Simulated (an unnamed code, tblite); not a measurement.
# Ladder of methods for the band gap of anatase TiO₂ (metastable phase)

Reference value: 3.42 eV (measured, low temperature, zero-point motion not removed, gap of extended states, from the Urbach tail; as tabulated in Kang and Hybertsen (2010), arXiv:1006.4085).

| level (code) | value (eV) | cell (Å³/atom) | difference (eV) |
|---|---|---|---|
| GFN2-xTB (tblite) | 1.05 | 10.03 | -2.37 |
| LDA (unnamed code) | 2.01 (indirect) | 11.35 | -1.41 |
| PBE (unnamed code) | 2.12 (indirect) | 11.35 | -1.30 |
| PBE-D4 (unnamed code) | 2.13 (indirect) | 11.45 | -1.29 |
| PBEsol-D3(BJ) (unnamed code) | 2.08 (indirect) | 11.14 | -1.34 |
| r²SCAN+rVV10 (unnamed code) | 2.51 (indirect) | 11.32 | -0.91 |
| B3LYP (VWN-RPA form) (unnamed code) | 3.87 (indirect) | 11.35 | +0.45 |
| r²SCAN50 (unnamed code) | 7.07 (indirect) | 11.35 | +3.65 |
| Hartree–Fock (unnamed code) | 12.75 (indirect) | 11.35 | +9.33 |

Leaving aside GFN2-xTB (doubt noted below): Once the reference is moved by up to 0.24 eV (a margin picked here for doubts on the reference and the settings, and for temperature and zero-point motion) and values within 0.03 eV count as equal, the nearest can be B3LYP (VWN-RPA form) (+0.45 eV) or r²SCAN+rVV10 (-0.91 eV). Among them Hartree–Fock (+9.33 eV) misses by most.

Density-functional gaps are differences of (generalised) Kohn–Sham levels of a static lattice; semilocal ones lie below quasiparticle gaps as a rule. Measured gaps hold zero-point and thermal shifts unless a correction is named.  GFN2-xTB: the gap is read on the k mesh or supercell of the run alone and can be too large. GFN2-xTB: the method was fitted mainly to molecules. Values are at the measured cell; GFN2-xTB at the level's own equilibrium cell; PBE-D4 at the level's own equilibrium cell; PBEsol-D3(BJ) at the level's own equilibrium cell; r²SCAN+rVV10 at the level's own relaxed cell. Cutoffs and k meshes differ between the levels. The unnamed code's density-functional and Hartree–Fock values are scalar-relativistic unless marked +SOC, with PAW data made under PBE.

Differences are worked out from the printed values.

The unnamed code is a first-principles code.
